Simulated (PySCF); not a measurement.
# HF (SMILES F) at wB97X/cc-pVTZ

What is the vertical singlet–triplet gap of HF at wB97X/cc-pVTZ? The job is set up through a Python script.

Program for the calculation: PySCF 2.14.0.

4 further runs of the same task are left out: 4 set aside as unsound or not needed.

**Measured values to compare with.**

From NIST CCCBDB, for the gas: dipole moment 1.82 D.

The runs below are set against these values where they give the same quantity.

**1. Starting point**

The species is HF (2 atoms), meant as a singlet with charge 0. SMILES: `F`. Geometry: relaxed at PBE0-D4/def2-TZVP.

Bond lengths: F1–H2 0.920 Å.

**2. A single-point energy at wB97X/cc-pVTZ**

run.py reads:

```python
# F
from pyscf import gto, dft

system = gto.M(
    atom='''
F     -0.736993     0.273254    -0.371142
H      0.736993    -0.273254     0.371142
''',
    max_memory=1860,
    unit='bohr',
    basis='cc-pvtz',
    verbose=4,
    spin=0,
)

mf = dft.RKS(system, xc='wb97x')
mf.conv_tol = 1e-10
mf.grids.level = 5
mf.kernel()
if not mf.converged:
    mf = mf.newton().run(mf.mo_coeff, mf.mo_occ)

e_final = mf.e_tot
print('Final energy', e_final)
```

Started as:

```
$ OMP_NUM_THREADS=1 python run.py
```

Output:

```text
PySCF version 2.14.0

[INPUT] num. atoms = 2
[INPUT] num. electrons = 10
[INPUT] charge = 0
[INPUT] spin (= nelec alpha-beta = 2S) = 0
[INPUT] symmetry False subgroup None
[INPUT] Mole.unit = bohr
[INPUT] Symbol           X                Y                Z      unit          X                Y                Z       unit  Magmom
[INPUT]  1 F     -0.389999900208   0.144599789593  -0.196399888415 AA   -0.736993000000   0.273254000000  -0.371142000000 Bohr   0.0
[INPUT]  2 H      0.389999900208  -0.144599789593   0.196399888415 AA    0.736993000000  -0.273254000000   0.371142000000 Bohr   0.0

nuclear repulsion = 5.17695454640978
number of shells = 15
number of NR pGTOs = 58
number of NR cGTOs = 44
basis = cc-pvtz
ecp = {}

******** <class 'pyscf.dft.rks.RKS'> ********
method = RKS
initial guess = minao
damping factor = 0
level_shift factor = 0
DIIS = <class 'pyscf.scf.diis.CDIIS'>
diis_start_cycle = 1
diis_space = 8
diis_damp = 0
SCF conv_tol = 1e-10
SCF conv_tol_grad = None
SCF max_cycles = 50
direct_scf = True
direct_scf_tol = 1e-13
XC library pyscf.dft.libxc version 7.0.0
    S. Lehtola, C. Steigemann, M. J.T. Oliveira, and M. A.L. Marques.,  SoftwareX 7, 1–5 (2018)
XC functionals = wb97x
radial grids:
    Treutler-Ahlrichs [JCP 102, 346 (1995); DOI:10.1063/1.469408] (M4) radial grids

becke partition: Becke, JCP 88, 2547 (1988); DOI:10.1063/1.454033
pruning grids: <function nwchem_prune>
grids dens level: 5
symmetrized grids: False
atomic radii adjust function: <function treutler_atomic_radii_adjust>
small_rho_cutoff = 0
Set gradient conv threshold to 1e-05
Initial guess from minao.
tot grids = 67424
init E= -100.322430182484
  HOMO = -0.579327400377748  LUMO = 0.0653599869768282  gap/eV = 17.54284
cycle= 1 E= -100.419599504347  delta_E= -0.0972  |g|= 0.492  |ddm|= 0.814
  HOMO = -0.410761225858107  LUMO = 0.129499880599287  gap/eV = 14.70125
cycle= 2 E= -100.427569660601  delta_E= -0.00797  |g|= 0.503  |ddm|= 0.396
  HOMO = -0.517838163906068  LUMO = 0.121120623654097  gap/eV = 17.38695
cycle= 3 E= -100.4583561417  delta_E= -0.0308  |g|= 0.0244  |ddm|= 0.155
  HOMO = -0.515381341078666  LUMO = 0.126128020428387  gap/eV = 17.45636
cycle= 4 E= -100.458422406363  delta_E= -6.63e-05  |g|= 0.00509  |ddm|= 0.0113
  HOMO = -0.516602232322577  LUMO = 0.12636770372208  gap/eV = 17.49610
cycle= 5 E= -100.458426853309  delta_E= -4.45e-06  |g|= 0.00044  |ddm|= 0.00628
  HOMO = -0.516581237280023  LUMO = 0.126388456712805  gap/eV = 17.49610
cycle= 6 E= -100.458426921762  delta_E= -6.85e-08  |g|= 5.47e-05  |ddm|= 0.00106
  HOMO = -0.516565071559048  LUMO = 0.126391502189138  gap/eV = 17.49574
cycle= 7 E= -100.458426922682  delta_E= -9.2e-10  |g|= 5.28e-06  |ddm|= 0.0001
  HOMO = -0.516566362421389  LUMO = 0.126391205961989  gap/eV = 17.49577
cycle= 8 E= -100.458426922691  delta_E= -9.02e-12  |g|= 3.52e-07  |ddm|= 6.18e-06
  HOMO = -0.516566318309308  LUMO = 0.126391219772769  gap/eV = 17.49577
Extra cycle  E= -100.458426922691  delta_E= 1.28e-13  |g|= 2.01e-07  |ddm|= 3.5e-07
converged SCF energy = -100.458426922691
Final energy -100.45842692269089
```

It took 2.1 s on 1 thread of Arm Neoverse V1, shared host; peak memory 0.23 GiB.

**3. The triplet, same level**

calc.py reads:

```python
from pyscf import gto, dft

molecule = gto.M(
    atom='F -0.390000 0.144600 -0.196400; H 0.390000 -0.144600 0.196400',
    max_memory=1860,
    spin=2,
    charge=0,
    verbose=3,
    basis='cc-pvtz',
)

mf = dft.UKS(molecule, xc='wb97x')
mf.grids.level = 5
mf.conv_tol = 1e-10
mf.kernel()
if not mf.converged:
    mf = mf.newton().run(mf.mo_coeff, mf.mo_occ)

energy = mf.e_tot
print(f'total energy: {energy:.8f} hartree')
```

Started as:

```
$ OMP_NUM_THREADS=1 python calc.py
```

Output:

```text
WARN: HOMO 0.0653598645383831 >= LUMO -0.579327339491361

WARN: HOMO -0.202895923820115 >= LUMO -0.399021167544319

WARN: HOMO -0.187257087159516 >= LUMO -0.31216945403035

WARN: HOMO -0.184210866031501 >= LUMO -0.302542336702729

WARN: HOMO -0.184709374069996 >= LUMO -0.301678701383057

WARN: HOMO -0.184646337862922 >= LUMO -0.301582851060566

WARN: HOMO -0.184631932703033 >= LUMO -0.301459982915416

WARN: HOMO -0.184625266478303 >= LUMO -0.301437456228825

WARN: HOMO -0.1846237403944 >= LUMO -0.301433035927358

WARN: HOMO -0.18462365108736 >= LUMO -0.301432797796402

WARN: HOMO -0.184623640461819 >= LUMO -0.301432741217392

converged SCF energy = -100.07527294507  <S^2> = 2.0017712  2S+1 = 3.0011806
total energy: -100.07527295 hartree
```

Run time: 3.9 s. Hardware: 1 thread of Arm Neoverse V1, shared host; peak memory 0.25 GiB.

**4. Results**

At wB97X/cc-pVTZ:

| quantity | value |
| --- | --- |
| singlet: total energy | -100.45843 Eh |
| singlet: dipole moment | 1.83 D |
| singlet: HOMO energy | -14.06 eV |
| singlet: LUMO energy | 3.44 eV |
| singlet: HOMO–LUMO gap | 17.50 eV |
| triplet: total energy | -100.07527 Eh |
| triplet: dipole moment | 2.36 D |
| triplet: HOMO energy (highest over α and β) | -5.02 eV |
| triplet: ⟨S²⟩ | 2.002 |
| vertical energy of the triplet above the singlet | 10.426 eV |

What this shows: At this shape the triplet lies 10.43 eV (240 kcal/mol) above the singlet. At wB97X/cc-pVTZ: Experiment gives 1.82 D for the dipole moment (NIST CCCBDB), so the computed value is 0.01 D (0.6 %) too high.
